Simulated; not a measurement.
ZrB2 in space group P6/mmm (No. 191; Zr on 1a, B on 2d), plane-wave PAW PBE, all energies at zero smearing, with the estimated change up to a 700 eV cutoff added, with one set of potentials and settings (totals compare only within such a set). Cell of 3 atoms (1 Zr, 2 B): -4498.725 eV.

| element | reference phase | E (eV/atom) |
|---|---|---|
| Zr | P6_3/mmc, 2 atoms in the cell | -4183.8362 |
| B | R-3m, 12 atoms in the cell | -155.9161 |

Formation energy per atom, worked out: (-4498.725 − 1×(-4183.8362) − 2×(-155.9161))/3 = -1.019 eV/atom (-98 kJ per mol of atoms), at 0 K, without zero-point energy or fitted corrections.

Measured, for comparison: ΔH_f (eV/atom) -1.11 [room temperature; 298 K; as given in Amanda Wang, Ryan Kingsbury, Matthew McDermott et al., Scientific Reports (2021), doi:10.1038/s41598-021-94550-5] against -1.02. The calculation is for a static lattice.

Symmetry was held in the PBE relaxation; phonons on a q-mesh show no instability. The run is not spin-polarised. The references are the lowest solids computed at this level, not always the standard phases.

Potentials: the later of the program's two PAW sets.
